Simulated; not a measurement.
# Si2+ (quartet): PBE, BLYP, r2SCAN, B97M-V, PBE0, B3LYP over vertical spin and charge gaps, def2-QZVPP

Aim: run Si2+ (quartet) with these functionals over vertical spin and charge gaps, and hold them against the top wave-function level at the same points.

The runs use an electronic-structure code, Gaussian basis; def2-QZVPP, all electrons in the functionals.

The runs, in order: PBE, BLYP, r2SCAN, B97M-V, PBE0, B3LYP, at charge 1, quartet; charge 0, triplet; charge 0, quintet; charge 1, doublet; charge 1, sextet.

**1. What is computed**

The geometry is a PBE0/def2-TZVP stationary point (not a proven minimum).

2 atoms, charge 1, spin multiplicity 4.

Atoms are counted from 1 here; the program's logs count them from 0.

Bond lengths: Si1–Si2 2.273 Å.

No dispersion term is added; B97M-V holds VV10 nonlocal correlation. B3LYP takes the VWN-RPA correlation.

The geometry shown and the zero of energy belong to the point charge 1, quartet. The yardstick, UCCSD(T), and other wave-function levels (R restricted, U unrestricted, valence and pair active spaces) come from earlier runs.

**2. PBE, charge 1, quartet**

Input file in.yaml:

```yaml
crystal:
  periodic: [false, false, false]
  atoms:
    - {symbol: Si, position_ang: [0.000000, 0.000000, 0.000000]}
    - {symbol: Si, position_ang: [0.000000, 0.000000, 2.272600]}
basis:
  gaussian: {orbitals: "def2-QZVPP.json"}
total_charge: 1
magnetization: {spin_polarized: true, initial_magnetization: 3}
hamiltonian: {xc: {name: PBE}}
output: {orbitals: {seedname: orbitals}}
```

The run is started by

```sh
dft run in.yaml --threads 1 --pin off --events-out ev --progress --plain --max-ram 2393MiB
```

Output:

```text
Functional definition: PBE
  name "PBE"
  cite "Perdew, Burke & Ernzerhof, Phys. Rev. Lett. 77, 3865 (1996) doi:10.1103/PhysRevLett.77.3865"
  parent pbe
  parameter kappa = 0.804
  parameter beta = 0.06672455060314922
  exchange = pbe_x(kappa = kappa, mu = beta*pi^2/3)
  correlation = pbe_c(beta = beta)
706 factors; their error is unknown
mean field evaluation 1: about -15734.8749 eV, gradient 1.6e1 eV
mean field evaluation 2: about -15734.6642 eV, gradient 1.9e1 eV
mean field evaluation 4: about -15736.6251 eV, gradient 3.1e-1 eV
mean field evaluation 8: about -15736.6215 eV, gradient 1.3e-3 eV
mean field -15736.62149979 eV, -578.3101734522 hartree, gradient 5.3e-6 eV, S^2 3.750518; 0 other end points of the search recorded, 0 dependent functions left out
reference -15736.62154406 eV, -578.3101750792 hartree; 15, 12 occupied and 125, 128 virtual orbitals, 706 factors
Total energy: -15736.62154406 eV, -578.3101750792 hartree
```

Run time: 4.2 s. Hardware: 1 thread of Arm Neoverse N1, shared host.

From the report: ⟨S²⟩ of the determinant 3.751 (pure quartet: 3.75).

**3. PBE, charge 0, triplet**

in.yaml: that of step 2 with these lines changed.

```diff
@@ -7,4 +7,3 @@
   gaussian: {orbitals: "def2-QZVPP.json"}
-total_charge: 1
-magnetization: {spin_polarized: true, initial_magnetization: 3}
+magnetization: {spin_polarized: true, initial_magnetization: 2}
 hamiltonian: {xc: {name: PBE}}
```

Same command.

Output (excerpt; [...] marks lines left out):

```text
Functional definition: PBE
  name "PBE"
  cite "Perdew, Burke & Ernzerhof, Phys. Rev. Lett. 77, 3865 (1996) doi:10.1103/PhysRevLett.77.3865"
  parent pbe
[...]
706 factors; their error is unknown
[...]
mean field -15744.40539528 eV, -578.5962263354 hartree, gradient 7.5e-7 eV, S^2 2.006842; 6 other end points of the search recorded, 0 dependent functions left out
reference -15744.40542844 eV, -578.5962275540 hartree; 15, 13 occupied and 125, 127 virtual orbitals, 706 factors
Total energy: -15744.40542844 eV, -578.5962275540 hartree
```

Run time: 19 s. Hardware: 1 thread of Arm Neoverse N1, shared host; peak memory 0.28 GiB.

From the report: ⟨S²⟩ of the determinant 2.007 (pure triplet: 2.00).

From charge 1, quartet: -7.784 eV.

**4. PBE, charge 0, quintet**

in.yaml: that of step 3 with these lines changed.

```diff
@@ -7,3 +7,3 @@
   gaussian: {orbitals: "def2-QZVPP.json"}
-magnetization: {spin_polarized: true, initial_magnetization: 2}
+magnetization: {spin_polarized: true, initial_magnetization: 4}
 hamiltonian: {xc: {name: PBE}}
```

The command is unchanged.

Output (excerpt; [...] marks lines left out):

```text
Functional definition: PBE
  name "PBE"
  cite "Perdew, Burke & Ernzerhof, Phys. Rev. Lett. 77, 3865 (1996) doi:10.1103/PhysRevLett.77.3865"
  parent pbe
[...]
706 factors; their error is unknown
[...]
mean field -15742.91849540 eV, -578.5415837724 hartree, gradient 3.9e-6 eV, S^2 6.001882; 1 other end points of the search recorded, 0 dependent functions left out
reference -15742.91853107 eV, -578.5415850834 hartree; 16, 12 occupied and 124, 128 virtual orbitals, 706 factors
Total energy: -15742.91853107 eV, -578.5415850834 hartree
```

Run time: 7 s. Hardware: 1 thread of Arm Neoverse N1, shared host.

From the report: ⟨S²⟩ of the determinant 6.002 (pure quintet: 6.00).

From charge 1, quartet: -6.297 eV.

**5. PBE, charge 1, doublet**

in.yaml: that of step 4 with these lines changed.

```diff
@@ -7,3 +7,4 @@
   gaussian: {orbitals: "def2-QZVPP.json"}
-magnetization: {spin_polarized: true, initial_magnetization: 4}
+total_charge: 1
+magnetization: {spin_polarized: true, initial_magnetization: 1}
 hamiltonian: {xc: {name: PBE}}
```

Launched as before.

Output (excerpt; [...] marks lines left out):

```text
Functional definition: PBE
  name "PBE"
  cite "Perdew, Burke & Ernzerhof, Phys. Rev. Lett. 77, 3865 (1996) doi:10.1103/PhysRevLett.77.3865"
  parent pbe
[...]
706 factors; their error is unknown
[...]
mean field -15736.28089094 eV, -578.2976563077 hartree, gradient 3.9e-6 eV, S^2 1.771554; 18 other end points of the search recorded, 0 dependent functions left out
reference -15736.28093163 eV, -578.2976578032 hartree; 14, 13 occupied and 126, 127 virtual orbitals, 706 factors
Total energy: -15736.28093163 eV, -578.2976578032 hartree
```

Wall time 91 s (1 thread of Arm Neoverse N1, shared host); peak memory 0.28 GiB.

From the report: ⟨S²⟩ of the determinant 1.772 (pure doublet: 0.75). The determinant is far from a pure spin state, so its energy mixes those of several spin states (harmless only where they are near-degenerate, as at dissociation).

From charge 1, quartet: +0.341 eV.

**6. PBE, charge 1, sextet**

in.yaml: that of step 5 with these lines changed.

```diff
@@ -8,3 +8,3 @@
 total_charge: 1
-magnetization: {spin_polarized: true, initial_magnetization: 1}
+magnetization: {spin_polarized: true, initial_magnetization: 5}
 hamiltonian: {xc: {name: PBE}}
```

Launched as before.

Output (excerpt; [...] marks lines left out):

```text
Functional definition: PBE
  name "PBE"
  cite "Perdew, Burke & Ernzerhof, Phys. Rev. Lett. 77, 3865 (1996) doi:10.1103/PhysRevLett.77.3865"
  parent pbe
[...]
706 factors; their error is unknown
[...]
mean field -15731.88001461 eV, -578.1359270858 hartree, gradient 5.3e-6 eV, S^2 8.750915; 1 other end points of the search recorded, 0 dependent functions left out
reference -15731.88006021 eV, -578.1359287614 hartree; 16, 11 occupied and 124, 129 virtual orbitals, 706 factors
Total energy: -15731.88006021 eV, -578.1359287614 hartree
```

It took 6.5 s on 1 thread of Arm Neoverse N1, shared host.

From the report: ⟨S²⟩ of the determinant 8.751 (pure sextet: 8.75).

From charge 1, quartet: +4.741 eV.

**7. BLYP, charge 1, quartet**

in.yaml: that of step 6 with these lines changed.

```diff
@@ -8,4 +8,3 @@
 total_charge: 1
-magnetization: {spin_polarized: true, initial_magnetization: 5}
-hamiltonian: {xc: {name: PBE}}
-output: {orbitals: {seedname: orbitals}}
+magnetization: {spin_polarized: true, initial_magnetization: 3}
+hamiltonian: {xc: {name: BLYP}}
```

Launched as before.

Output (excerpt; [...] marks lines left out):

```text
Functional definition: BLYP
  name "BLYP"
  cite "Becke, Phys. Rev. A 38, 3098 (1988) doi:10.1103/PhysRevA.38.3098"
  cite "Lee, Yang & Parr, Phys. Rev. B 37, 785 (1988) doi:10.1103/PhysRevB.37.785"
[...]
706 factors; their error is unknown
[...]
mean field -15744.99895247 eV, -578.6180391596 hartree, gradient 6.1e-6 eV, S^2 3.750549; 0 other end points of the search recorded, 0 dependent functions left out
reference -15744.99921324 eV, -578.6180487427 hartree; 15, 12 occupied and 125, 128 virtual orbitals, 706 factors
Total energy: -15744.99921324 eV, -578.6180487427 hartree
```

Wall time 5.5 s (1 thread of Arm Neoverse N1, shared host).

From the report: ⟨S²⟩ of the determinant 3.751 (pure quartet: 3.75).

**8. BLYP, charge 0, triplet**

in.yaml: that of step 7 with these lines changed.

```diff
@@ -7,4 +7,3 @@
   gaussian: {orbitals: "def2-QZVPP.json"}
-total_charge: 1
-magnetization: {spin_polarized: true, initial_magnetization: 3}
+magnetization: {spin_polarized: true, initial_magnetization: 2}
 hamiltonian: {xc: {name: BLYP}}
```

Same command.

Output (excerpt; [...] marks lines left out):

```text
Functional definition: BLYP
  name "BLYP"
  cite "Becke, Phys. Rev. A 38, 3098 (1988) doi:10.1103/PhysRevA.38.3098"
  cite "Lee, Yang & Parr, Phys. Rev. B 37, 785 (1988) doi:10.1103/PhysRevB.37.785"
[...]
706 factors; their error is unknown
[...]
mean field -15752.66188453 eV, -578.8996467187 hartree, gradient 8.2e-7 eV, S^2 2.004435; 4 other end points of the search recorded, 0 dependent functions left out
reference -15752.66212332 eV, -578.8996554942 hartree; 15, 13 occupied and 125, 127 virtual orbitals, 706 factors
Total energy: -15752.66212332 eV, -578.8996554942 hartree
```

Wall time 18 s (1 thread of Arm Neoverse N1, shared host); peak memory 0.28 GiB.

From the report: ⟨S²⟩ of the determinant 2.004 (pure triplet: 2.00).

From charge 1, quartet: -7.663 eV.

**9. BLYP, charge 0, quintet**

in.yaml: that of step 8 with these lines changed.

```diff
@@ -7,3 +7,3 @@
   gaussian: {orbitals: "def2-QZVPP.json"}
-magnetization: {spin_polarized: true, initial_magnetization: 2}
+magnetization: {spin_polarized: true, initial_magnetization: 4}
 hamiltonian: {xc: {name: BLYP}}
```

The command is unchanged.

Output (excerpt; [...] marks lines left out):

```text
Functional definition: BLYP
  name "BLYP"
  cite "Becke, Phys. Rev. A 38, 3098 (1988) doi:10.1103/PhysRevA.38.3098"
  cite "Lee, Yang & Parr, Phys. Rev. B 37, 785 (1988) doi:10.1103/PhysRevB.37.785"
[...]
706 factors; their error is unknown
[...]
mean field -15751.00140121 eV, -578.8386250822 hartree, gradient 1.0e-5 eV, S^2 6.001676; 1 other end points of the search recorded, 0 dependent functions left out
reference -15751.00163751 eV, -578.8386337660 hartree; 16, 12 occupied and 124, 128 virtual orbitals, 706 factors
Total energy: -15751.00163751 eV, -578.8386337660 hartree
```

It took 6.5 s on 1 thread of Arm Neoverse N1, shared host.

From the report: ⟨S²⟩ of the determinant 6.002 (pure quintet: 6.00).

From charge 1, quartet: -6.002 eV.

**10. BLYP, charge 1, doublet**

in.yaml: that of step 9 with these lines changed.

```diff
@@ -7,3 +7,4 @@
   gaussian: {orbitals: "def2-QZVPP.json"}
-magnetization: {spin_polarized: true, initial_magnetization: 4}
+total_charge: 1
+magnetization: {spin_polarized: true, initial_magnetization: 1}
 hamiltonian: {xc: {name: BLYP}}
```

Launched as before.

Output (excerpt; [...] marks lines left out):

```text
Functional definition: BLYP
  name "BLYP"
  cite "Becke, Phys. Rev. A 38, 3098 (1988) doi:10.1103/PhysRevA.38.3098"
  cite "Lee, Yang & Parr, Phys. Rev. B 37, 785 (1988) doi:10.1103/PhysRevB.37.785"
[...]
706 factors; their error is unknown
[...]
mean field -15744.74336219 eV, -578.6086463901 hartree, gradient 7.1e-6 eV, S^2 1.743133; 21 other end points of the search recorded, 0 dependent functions left out
reference -15744.74361756 eV, -578.6086557748 hartree; 14, 13 occupied and 126, 127 virtual orbitals, 706 factors
Total energy: -15744.74361756 eV, -578.6086557748 hartree
```

It took 66 s on 1 thread of Arm Neoverse N1, shared host; peak memory 0.28 GiB.

From the report: ⟨S²⟩ of the determinant 1.743 (pure doublet: 0.75). The determinant is far from a pure spin state, so its energy mixes those of several spin states (harmless only where they are near-degenerate, as at dissociation).

From charge 1, quartet: +0.256 eV.

**11. BLYP, charge 1, sextet**

in.yaml: that of step 10 with these lines changed.

```diff
@@ -8,3 +8,3 @@
 total_charge: 1
-magnetization: {spin_polarized: true, initial_magnetization: 1}
+magnetization: {spin_polarized: true, initial_magnetization: 5}
 hamiltonian: {xc: {name: BLYP}}
```

Same command.

Output (excerpt; [...] marks lines left out):

```text
Functional definition: BLYP
  name "BLYP"
  cite "Becke, Phys. Rev. A 38, 3098 (1988) doi:10.1103/PhysRevA.38.3098"
  cite "Lee, Yang & Parr, Phys. Rev. B 37, 785 (1988) doi:10.1103/PhysRevB.37.785"
[...]
706 factors; their error is unknown
[...]
mean field -15739.84164057 eV, -578.4285114432 hartree, gradient 6.4e-6 eV, S^2 8.750745; 1 other end points of the search recorded, 0 dependent functions left out
reference -15739.84190419 eV, -578.4285211308 hartree; 16, 11 occupied and 124, 129 virtual orbitals, 706 factors
Total energy: -15739.84190419 eV, -578.4285211308 hartree
```

It took 6.5 s on 1 thread of Arm Neoverse N1, shared host.

From the report: ⟨S²⟩ of the determinant 8.751 (pure sextet: 8.75).

From charge 1, quartet: +5.157 eV.

**12. r2SCAN, charge 1, quartet**

in.yaml: that of step 11 with these lines changed.

```diff
@@ -8,3 +8,3 @@
 total_charge: 1
-magnetization: {spin_polarized: true, initial_magnetization: 5}
-hamiltonian: {xc: {name: BLYP}}
+magnetization: {spin_polarized: true, initial_magnetization: 3}
+hamiltonian: {xc: {name: r2SCAN}}
```

Launched as before.

Output (excerpt; [...] marks lines left out):

```text
Functional definition: r2SCAN
  name "r2SCAN"
  cite "Furness, Kaplan, Ning, Perdew & Sun, J. Phys. Chem. Lett. 11, 8208 (2020) doi:10.1021/acs.jpclett.0c02405"
  cite "Furness, Kaplan, Ning, Perdew & Sun, J. Phys. Chem. Lett. 11, 9248 (2020) doi:10.1021/acs.jpclett.0c03077"
  parent r2scan
[...]
706 factors; their error is unknown
[...]
mean field -15742.82908448 eV, -578.5382979818 hartree, gradient 1.3e-5 eV, S^2 3.750945; 0 other end points of the search recorded, 0 dependent functions left out
reference -15742.82910233 eV, -578.5382986380 hartree; 15, 12 occupied and 125, 128 virtual orbitals, 706 factors
Total energy: -15742.82910233 eV, -578.5382986380 hartree
```

Run time: 10 s. Hardware: 1 thread of Arm Neoverse N1, shared host.

From the report: ⟨S²⟩ of the determinant 3.751 (pure quartet: 3.75).

**13. r2SCAN, charge 0, triplet**

in.yaml: that of step 12 with these lines changed.

```diff
@@ -7,4 +7,3 @@
   gaussian: {orbitals: "def2-QZVPP.json"}
-total_charge: 1
-magnetization: {spin_polarized: true, initial_magnetization: 3}
+magnetization: {spin_polarized: true, initial_magnetization: 2}
 hamiltonian: {xc: {name: r2SCAN}}
```

The command is unchanged.

Output (excerpt; [...] marks lines left out):

```text
Functional definition: r2SCAN
  name "r2SCAN"
  cite "Furness, Kaplan, Ning, Perdew & Sun, J. Phys. Chem. Lett. 11, 8208 (2020) doi:10.1021/acs.jpclett.0c02405"
  cite "Furness, Kaplan, Ning, Perdew & Sun, J. Phys. Chem. Lett. 11, 9248 (2020) doi:10.1021/acs.jpclett.0c03077"
  parent r2scan
[...]
706 factors; their error is unknown
[...]
mean field -15750.66091461 eV, -578.8261124305 hartree, gradient 3.9e-6 eV, S^2 2.012882; 5 other end points of the search recorded, 0 dependent functions left out
reference -15750.66093026 eV, -578.8261130055 hartree; 15, 13 occupied and 125, 127 virtual orbitals, 706 factors
Total energy: -15750.66093026 eV, -578.8261130055 hartree
```

Wall time 42 s (1 thread of Arm Neoverse N1, shared host); peak memory 0.3 GiB.

From the report: ⟨S²⟩ of the determinant 2.013 (pure triplet: 2.00).

From charge 1, quartet: -7.832 eV.

**14. r2SCAN, charge 0, quintet**

in.yaml: that of step 13 with these lines changed.

```diff
@@ -7,3 +7,3 @@
   gaussian: {orbitals: "def2-QZVPP.json"}
-magnetization: {spin_polarized: true, initial_magnetization: 2}
+magnetization: {spin_polarized: true, initial_magnetization: 4}
 hamiltonian: {xc: {name: r2SCAN}}
```

The command is unchanged.

Output (excerpt; [...] marks lines left out):

```text
Functional definition: r2SCAN
  name "r2SCAN"
  cite "Furness, Kaplan, Ning, Perdew & Sun, J. Phys. Chem. Lett. 11, 8208 (2020) doi:10.1021/acs.jpclett.0c02405"
  cite "Furness, Kaplan, Ning, Perdew & Sun, J. Phys. Chem. Lett. 11, 9248 (2020) doi:10.1021/acs.jpclett.0c03077"
  parent r2scan
[...]
706 factors; their error is unknown
[...]
mean field -15749.25132223 eV, -578.7743108661 hartree, gradient 2.0e-5 eV, S^2 6.003626; 1 other end points of the search recorded, 0 dependent functions left out
reference -15749.25133858 eV, -578.7743114667 hartree; 16, 12 occupied and 124, 128 virtual orbitals, 706 factors
Total energy: -15749.25133858 eV, -578.7743114667 hartree
```

It took 15 s on 1 thread of Arm Neoverse N1, shared host.

From the report: ⟨S²⟩ of the determinant 6.004 (pure quintet: 6.00).

From charge 1, quartet: -6.422 eV.

**15. r2SCAN, charge 1, doublet**

in.yaml: that of step 14 with these lines changed.

```diff
@@ -7,3 +7,4 @@
   gaussian: {orbitals: "def2-QZVPP.json"}
-magnetization: {spin_polarized: true, initial_magnetization: 4}
+total_charge: 1
+magnetization: {spin_polarized: true, initial_magnetization: 1}
 hamiltonian: {xc: {name: r2SCAN}}
```

Same command.

Output (excerpt; [...] marks lines left out):

```text
Functional definition: r2SCAN
  name "r2SCAN"
  cite "Furness, Kaplan, Ning, Perdew & Sun, J. Phys. Chem. Lett. 11, 8208 (2020) doi:10.1021/acs.jpclett.0c02405"
  cite "Furness, Kaplan, Ning, Perdew & Sun, J. Phys. Chem. Lett. 11, 9248 (2020) doi:10.1021/acs.jpclett.0c03077"
  parent r2scan
[...]
706 factors; their error is unknown
[...]
mean field -15742.61336102 eV, -578.5303702910 hartree, gradient 7.8e-6 eV, S^2 1.814560; 15 other end points of the search recorded, 0 dependent functions left out
reference -15742.61337816 eV, -578.5303709209 hartree; 14, 13 occupied and 126, 127 virtual orbitals, 706 factors
Total energy: -15742.61337816 eV, -578.5303709209 hartree
```

Run time: 2.3 min. Hardware: 1 thread of Arm Neoverse N1, shared host; peak memory 0.34 GiB.

From the report: ⟨S²⟩ of the determinant 1.815 (pure doublet: 0.75). The determinant is far from a pure spin state, so its energy mixes those of several spin states (harmless only where they are near-degenerate, as at dissociation).

From charge 1, quartet: +0.216 eV.

**16. r2SCAN, charge 1, sextet**

in.yaml: that of step 15 with these lines changed.

```diff
@@ -8,3 +8,3 @@
 total_charge: 1
-magnetization: {spin_polarized: true, initial_magnetization: 1}
+magnetization: {spin_polarized: true, initial_magnetization: 5}
 hamiltonian: {xc: {name: r2SCAN}}
```

Launched as before.

Output (excerpt; [...] marks lines left out):

```text
Functional definition: r2SCAN
  name "r2SCAN"
  cite "Furness, Kaplan, Ning, Perdew & Sun, J. Phys. Chem. Lett. 11, 8208 (2020) doi:10.1021/acs.jpclett.0c02405"
  cite "Furness, Kaplan, Ning, Perdew & Sun, J. Phys. Chem. Lett. 11, 9248 (2020) doi:10.1021/acs.jpclett.0c03077"
  parent r2scan
[...]
706 factors; their error is unknown
[...]
mean field -15738.62483261 eV, -578.3837945754 hartree, gradient 5.1e-5 eV, S^2 8.751807; 1 other end points of the search recorded, 0 dependent functions left out
reference -15738.62485124 eV, -578.3837952601 hartree; 16, 11 occupied and 124, 129 virtual orbitals, 706 factors
Total energy: -15738.62485124 eV, -578.3837952601 hartree
```

Wall time 15 s (1 thread of Arm Neoverse N1, shared host).

From the report: ⟨S²⟩ of the determinant 8.752 (pure sextet: 8.75).

From charge 1, quartet: +4.204 eV.

**17. B97M-V, charge 1, quartet**

in.yaml: that of step 16 with these lines changed.

```diff
@@ -8,3 +8,3 @@
 total_charge: 1
-magnetization: {spin_polarized: true, initial_magnetization: 5}
-hamiltonian: {xc: {name: r2SCAN}}
+magnetization: {spin_polarized: true, initial_magnetization: 3}
+hamiltonian: {xc: {name: B97M-V}}
```

Same command.

Output (excerpt; [...] marks lines left out):

```text
Functional definition: B97M-V
  name "B97M-V"
  cite "Mardirossian & Head-Gordon, J. Chem. Phys. 142, 074111 (2015) doi:10.1063/1.4907719"
  cite "Becke, J. Chem. Phys. 107, 8554 (1997) doi:10.1063/1.475007"
  cite "Vydrov & Van Voorhis, J. Chem. Phys. 133, 244103 (2010) doi:10.1063/1.3521275"
  # Of w^i u^j: cxij and so on, Table III.
[...]
  gx(w, u) = cx00 + cx01*u + cx02*u^2 + (cx10 + cx11*u)*w
[...]
  gos(w, u) = cos00 + cos01*u + cos03*u^3 + cos10*w + cos32*w^3*u^2
[...]
      + integral(e_c_pw_mod_opposite_spin*gos(b97_w_opposite, b97_u_opposite)) + vv10(b, c)
706 factors; their error is unknown
[...]
mean field -15740.25849078 eV, -578.4438304057 hartree, gradient 1.8e-5 eV, S^2 3.752201; 0 other end points of the search recorded, 0 dependent functions left out
reference -15740.25855262 eV, -578.4438326784 hartree; 15, 12 occupied and 125, 128 virtual orbitals, 706 factors
Total energy: -15740.25855262 eV, -578.4438326784 hartree
```

Wall time 15 s (1 thread of Arm Neoverse N1, shared host).

From the report: ⟨S²⟩ of the determinant 3.752 (pure quartet: 3.75).

**18. B97M-V, charge 0, triplet**

in.yaml: that of step 17 with these lines changed.

```diff
@@ -7,4 +7,3 @@
   gaussian: {orbitals: "def2-QZVPP.json"}
-total_charge: 1
-magnetization: {spin_polarized: true, initial_magnetization: 3}
+magnetization: {spin_polarized: true, initial_magnetization: 2}
 hamiltonian: {xc: {name: B97M-V}}
```

Launched as before.

Output (excerpt; [...] marks lines left out):

```text
Functional definition: B97M-V
  name "B97M-V"
  cite "Mardirossian & Head-Gordon, J. Chem. Phys. 142, 074111 (2015) doi:10.1063/1.4907719"
  cite "Becke, J. Chem. Phys. 107, 8554 (1997) doi:10.1063/1.475007"
  cite "Vydrov & Van Voorhis, J. Chem. Phys. 133, 244103 (2010) doi:10.1063/1.3521275"
  # Of w^i u^j: cxij and so on, Table III.
[...]
  gx(w, u) = cx00 + cx01*u + cx02*u^2 + (cx10 + cx11*u)*w
[...]
  gos(w, u) = cos00 + cos01*u + cos03*u^3 + cos10*w + cos32*w^3*u^2
[...]
      + integral(e_c_pw_mod_opposite_spin*gos(b97_w_opposite, b97_u_opposite)) + vv10(b, c)
706 factors; their error is unknown
[...]
mean field -15748.20481488 eV, -578.7358524304 hartree, gradient 4.2e-6 eV, S^2 2.009272; 4 other end points of the search recorded, 0 dependent functions left out
reference -15748.20486197 eV, -578.7358541609 hartree; 15, 13 occupied and 125, 127 virtual orbitals, 706 factors
Total energy: -15748.20486197 eV, -578.7358541609 hartree
```

Wall time 44 s (1 thread of Arm Neoverse N1, shared host); peak memory 0.32 GiB.

From the report: ⟨S²⟩ of the determinant 2.009 (pure triplet: 2.00).

From charge 1, quartet: -7.946 eV.

(Part 1 of 2 ends here.)
